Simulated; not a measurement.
Results of PBE (PAW) for chalcopyrite AgGaS2.

Run with plane-wave cutoff 520 eV, 8×8×8 k mesh, Fermi–Dirac smearing 0.01 eV, no spin polarisation, scalar-relativistic PAW data made under PBE.

Shape and atoms are relaxed at each volume.

The direct gap at Γ against volume; x = 100 ln(V/22.135 Å³). One gap is withheld.

```csv
V (Å³/atom),x,gap (eV)
21.250,-4.08,1.039
21.693,-2.02,0.976
22.135,0.00,0.916
22.578,1.98,0.861
23.021,3.92,?
```

Q: Fit a straight line to the rows shown, give the volume deformation potential and predict the withheld gap.

A: Means of the 4 rows: x̄ = -1.030, ȳ = 0.9480 eV. Σ(x − x̄)(y − ȳ) = -0.6001 and Σ(x − x̄)² = 20.404, so the slope is -0.0294 eV per unit of x, and dE_g/d ln V = -2.9 eV. At x = 3.92: 0.9480 + (-0.0294) × (3.92 − (-1.030)) = 0.802 eV. The run gives 0.809 eV, 0.007 eV above the line, as the curve bends the same way over all rows.

Measured, for comparison: band gap 2.73 eV (temperature not stated, no zero-point or thermal correction, direct or pseudo-direct at Γ; as tabulated in Ghosh et al. (2024), arXiv:2401.16805).

Spin–orbit coupling is not included.
